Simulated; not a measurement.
# Rock-salt LiI: properties by level of theory

Reference values: bulk modulus 24 GPa (measured, 0 K, extrapolated to 0 K; as tabulated in Doll and Stoll (1998), arXiv:cond-mat/9801031); band gap 6.4 eV (measured, temperature not stated, not corrected to a static lattice, sources range from 6.10 to 6.40; as tabulated in Aguado et al. (1998), arXiv:cond-mat/9809176).

| level (code) | lattice parameter a (Å) | bulk modulus (GPa) | band gap (eV) |
|---|---|---|---|
| LDA | ___ | 25.7 | 4.03 |
| PBE | 6.020 | ___ | 4.26 |
| PBEsol+SOC | 5.906 | ___ | 3.77 |
| r²SCAN | 6.019 | 20.8 | ___ |
| HSE06 | 5.985 | 20.6 | 5.28 |

Task: What belongs in the gaps?

Result: 
- LDA, lattice parameter a (Å): 5.805
- PBE, bulk modulus (GPa): 19.8
- PBEsol+SOC, bulk modulus (GPa): 22.4
- r²SCAN, band gap (eV): 5.00

Computed values are for a static lattice. Levels without +SOC have no spin–orbit coupling; where heavier elements are present it shifts gaps, mostly down, and can invert bands.  Band gaps are at the measured cell; lattice parameters and bulk moduli come from each level's own equation-of-state fit. Cutoffs and k meshes differ between the levels. The program's density-functional and Hartree–Fock values are scalar-relativistic unless marked +SOC, with PAW data made under PBE.

The program's density-functional and Hartree–Fock values are scalar-relativistic unless marked +SOC, with PAW data made under PBE.

The computed numbers hold no vibrational or temperature effects.
